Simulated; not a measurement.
System: chalcopyrite AgAlS2. Method: PBEsol-D3(BJ) (plane waves, PAW).

Numerical settings: plane-wave cutoff 520 eV, 8×8×8 k mesh, Fermi–Dirac smearing 0.01 eV, no spin polarisation, scalar-relativistic PAW data made under PBE.

Properties against volume:

Shape and atoms are relaxed at each volume.

```tsv
V (Å³/atom)	P (GPa)	direct gap at Γ (eV)	c (Å)	a (Å)
19.287	3.61	2.064	10.133	5.518
19.688	1.70	1.988	10.239	5.547
20.090	0.00	1.916	10.330	5.578
20.492	-1.52	1.847	10.416	5.610
20.894	-2.88	1.782	10.498	5.643
```

A straight line through the gaps at Γ against ln V gives a volume deformation potential dE_g(Γ)/d ln V of -3.5 eV: the gap at Γ widens under compression.

Measured, for comparison: band gap 3.6 eV (temperature not stated, no zero-point or thermal correction, direct or pseudo-direct at Γ; as tabulated in Ghosh et al. (2024), arXiv:2401.16805).

Note: the bulk modulus comes from volumes at which shape and atoms were relaxed.

Spin–orbit coupling is not included.

The program is an electronic-structure code.
